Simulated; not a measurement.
System: C$_{2}$H, charge 0, doublet. C2H (SMILES [C]#C, doublet).
B3LYP-D3(BJ)/def2-TZVP minimum from the program:
```xyz
3

C      0.0000     0.0000    -0.4720
C      0.0000     0.0000     0.7280
H      0.0000     0.0000    -1.5362
```
Charge 0, spin multiplicity 2.

Wanted: enthalpy of formation at 298 K (by atomisation, with harmonic B3LYP-D3(BJ) thermal terms and the atoms' measured values of the G2/97 table; no spin-orbit terms), in kcal/mol. Radicals and triplets start from unrestricted determinants; spin-orbit coupling is neglected. CBS(X,Y): correlation extrapolated as X^-3, Hartree-Fock from the larger set (Q,5: extrapolated as (X+1)exp(-9√X)). A bracket is a step between two methods taken in the basis named. Functionals run without relativity, which enters their misses. '+ core + X2C': CCSD(T) terms for core correlation (cc-pwCVTZ) and scalar relativity (cc-pVTZ-DK). For partners of very few electrons the exact lower level stands in for a higher one. The UHF reference of C2H ([C]#C, doublet) is spin-contaminated (<S^2> up to 0.36 over the pure value in the sets run).

Measured: 135.1 kcal/mol, 565.3 kJ/mol (G2/97 table in ASE (Curtiss et al.)); atomic spin-orbit terms, which the calculations lack, would raise the computed values.

Q: How far off this value is PBE/def2-TZVPD, in which direction, and which of these levels come nearer: r2SCAN/def2-TZVPD, B3LYP/def2-TZVPD, PBE0/def2-TZVPD, wB97M-V/def2-TZVPD, CCSD(T)/CBS(cc-pVQZ,cc-pV5Z) + core + X2C?

A: PBE gives 124.9 kcal/mol, 10.2 kcal/mol below it. Errors of the others: r2SCAN/def2-TZVPD 0.2; B3LYP/def2-TZVPD 4.0; PBE0/def2-TZVPD 0.0; wB97M-V/def2-TZVPD 4.8; CCSD(T)/CBS(cc-pVQZ,cc-pV5Z) + core + X2C 1.6; CCSD(T)/CBS(cc-pVQZ,cc-pV5Z) + [CCSDT(Q) - CCSD(T)]/cc-pVTZ + [CCSDTQ - CCSDT(Q)]/cc-pVDZ + core + X2C 0.7 kcal/mol. Nearer than PBE: r2SCAN/def2-TZVPD, B3LYP/def2-TZVPD, PBE0/def2-TZVPD, wB97M-V/def2-TZVPD, CCSD(T)/CBS(cc-pVQZ,cc-pV5Z) + core + X2C, CCSD(T)/CBS(cc-pVQZ,cc-pV5Z) + [CCSDT(Q) - CCSD(T)]/cc-pVTZ + [CCSDTQ - CCSDT(Q)]/cc-pVDZ + core + X2C.
